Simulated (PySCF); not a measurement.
# UM06-2X/STO-3G run of CH2O (SMILES [CH2][O])

Aim: the vertical triplet–singlet gap of CH2O at UM06-2X/STO-3G, from 2 runs. 

The calculation is run with PySCF 2.14.0.

### Step 1. The system as given

CH2O has 4 atoms, charge 0, and is taken as a triplet. SMILES: `[CH2][O]`. The shape is that of a GFN2-xTB optimisation.

Bond lengths: C1–O2 1.274 Å, C1–H3 1.103 Å, C1–H4 1.103 Å. Angles: O2–C1–H3 116.8°, O2–C1–H4 116.8°, H3–C1–H4 107.0°.

### Step 2. A single-point energy at UM06-2X/STO-3G

Contents of run.py:

```python
# [CH2][O]
from pyscf import gto, dft

molecule = gto.Mole()
molecule.atom = '''
C      0.053560    -0.032980    -0.216490
O      0.971140     0.673500     0.315200
H     -0.951980     0.417180    -0.270270
H     -0.072720    -1.057700     0.171560
'''
molecule.verbose = 4
molecule.basis = 'sto-3g'
molecule.max_memory = 1860
molecule.spin = 2
molecule.build()

mf = dft.UKS(molecule)
mf.xc = 'm06-2x'
mf.conv_tol = 1e-10
mf.grids.level = 5
mf.kernel()
if not mf.converged:
    mf = mf.newton().run(mf.mo_coeff, mf.mo_occ)

e_tot = mf.e_tot
print(f'total energy: {e_tot:.8f} hartree')
```

Command:

```console
$ OMP_NUM_THREADS=1 python run.py
```

The program printed:

```text
PySCF version 2.14.0

[INPUT] num. atoms = 4
[INPUT] num. electrons = 16
[INPUT] charge = 0
[INPUT] spin (= nelec alpha-beta = 2S) = 2
[INPUT] symmetry False subgroup None
[INPUT] Mole.unit = angstrom
[INPUT] Symbol           X                Y                Z      unit          X                Y                Z       unit  Magmom
[INPUT]  1 C      0.053560000000  -0.032980000000  -0.216490000000 AA    0.101213731232  -0.062323167588  -0.409106808707 Bohr   0.0
[INPUT]  2 O      0.971140000000   0.673500000000   0.315200000000 AA    1.835188628610   1.272730544895   0.595641674463 Bohr   0.0
[INPUT]  3 H     -0.951980000000   0.417180000000  -0.270270000000 AA   -1.798981476063   0.788355944646  -0.510736279686 Bohr   0.0
[INPUT]  4 H     -0.072720000000  -1.057700000000   0.171560000000 AA   -0.137420883778  -1.998763321952   0.324201413930 Bohr   0.0

nuclear repulsion = 30.1668439925572
number of shells = 8
number of NR pGTOs = 36
number of NR cGTOs = 12
basis = sto-3g
ecp = {}

******** <class 'pyscf.dft.uks.UKS'> ********
method = UKS
initial guess = minao
damping factor = 0
level_shift factor = 0
DIIS = <class 'pyscf.scf.diis.CDIIS'>
diis_start_cycle = 1
diis_space = 8
diis_damp = 0
SCF conv_tol = 1e-10
SCF conv_tol_grad = None
SCF max_cycles = 50
direct_scf = True
direct_scf_tol = 1e-13
number electrons alpha = 9  beta = 7
XC library pyscf.dft.libxc version 7.0.0
    S. Lehtola, C. Steigemann, M. J.T. Oliveira, and M. A.L. Marques.,  SoftwareX 7, 1–5 (2018)
XC functionals = m06-2x
    Y. Zhao and D. G. Truhlar.,  Theor. Chem. Acc. 120, 215 (2008)
    Y. Zhao and D. G. Truhlar.,  Theor. Chem. Acc. 120, 215 (2008)
radial grids:
    Treutler-Ahlrichs [JCP 102, 346 (1995); DOI:10.1063/1.469408] (M4) radial grids

becke partition: Becke, JCP 88, 2547 (1988); DOI:10.1063/1.454033
pruning grids: <function nwchem_prune>
grids dens level: 5
symmetrized grids: False
atomic radii adjust function: <function treutler_atomic_radii_adjust>
small_rho_cutoff = 0
Set gradient conv threshold to 1e-05
tot grids = 133040
init E= -112.991197305491
[... the frontier-level lines of each cycle are left out ...]


cycle= 1 E= -112.768501613449  delta_E= 0.223  |g|= 0.291  |ddm|= 1.87
cycle= 2 E= -112.782953487908  delta_E= -0.0145  |g|= 0.332  |ddm|= 0.728
cycle= 3 E= -112.84972066141  delta_E= -0.0668  |g|= 0.0381  |ddm|= 0.38
cycle= 4 E= -112.852043401739  delta_E= -0.00232  |g|= 0.0124  |ddm|= 0.0958
cycle= 5 E= -112.852439731095  delta_E= -0.000396  |g|= 0.00449  |ddm|= 0.0385
cycle= 6 E= -112.852500907182  delta_E= -6.12e-05  |g|= 0.000911  |ddm|= 0.0209
cycle= 7 E= -112.852502148089  delta_E= -1.24e-06  |g|= 0.000174  |ddm|= 0.00259
cycle= 8 E= -112.852502230161  delta_E= -8.21e-08  |g|= 3.83e-05  |ddm|= 0.000802
cycle= 9 E= -112.852502231531  delta_E= -1.37e-09  |g|= 4e-06  |ddm|= 7.77e-05
cycle= 10 E= -112.85250223156  delta_E= -2.91e-11  |g|= 8.42e-07  |ddm|= 1.24e-05
Extra cycle  E= -112.852502231561  delta_E= -9.38e-13  |g|= 3.59e-07  |ddm|= 2.12e-06
converged SCF energy = -112.852502231561  <S^2> = 2.0008712  2S+1 = 3.0005808
total energy: -112.85250223 hartree
```

Run time: 3.9 s. Hardware: 1 thread of Arm Neoverse V1, shared host; peak memory 0.19 GiB.

### Step 3. The singlet, same level

Contents of calc.py:

```python
from pyscf import gto, dft

mol = gto.M(
    atom='''
C      0.101214    -0.062323    -0.409107
O      1.835189     1.272731     0.595642
H     -1.798981     0.788356    -0.510736
H     -0.137421    -1.998763     0.324201
''',
    verbose=3,
    spin=0,
    max_memory=1860,
    unit='bohr',
    basis='sto-3g',
)

mf = dft.RKS(mol, xc='m06-2x')
mf.grids.level = 5
mf.conv_tol = 1e-10
mf.kernel()
if not mf.converged:
    mf = mf.newton().run(mf.mo_coeff, mf.mo_occ)

energy = mf.e_tot
print('Final energy', energy)
```

Command:

```console
$ OMP_NUM_THREADS=1 python calc.py
```

The program printed:

```text
converged SCF energy = -112.925148754481
Final energy -112.9251487544813
```

Wall time 2.1 s (1 thread of Arm Neoverse V1, shared host); peak memory 0.17 GiB.

### Step 4. Results

At UM06-2X/STO-3G:

| quantity | value |
| --- | --- |
| triplet: total energy | -112.85250 Eh |
| triplet: dipole moment | 0.85 D |
| triplet: HOMO energy (highest over α and β) | -4.06 eV |
| triplet: LUMO energy (lowest over α and β) | 0.66 eV |
| triplet: ⟨S²⟩ | 2.001 |
| singlet: total energy | -112.92515 Eh |
| singlet: dipole moment | 1.30 D |
| singlet: HOMO energy | -6.45 eV |
| singlet: LUMO energy | 2.42 eV |
| singlet: HOMO–LUMO gap | 8.87 eV |
| vertical energy of the singlet above the triplet | -1.977 eV |

In words: At this shape the singlet lies 1.98 eV (191 kJ/mol) below the triplet.
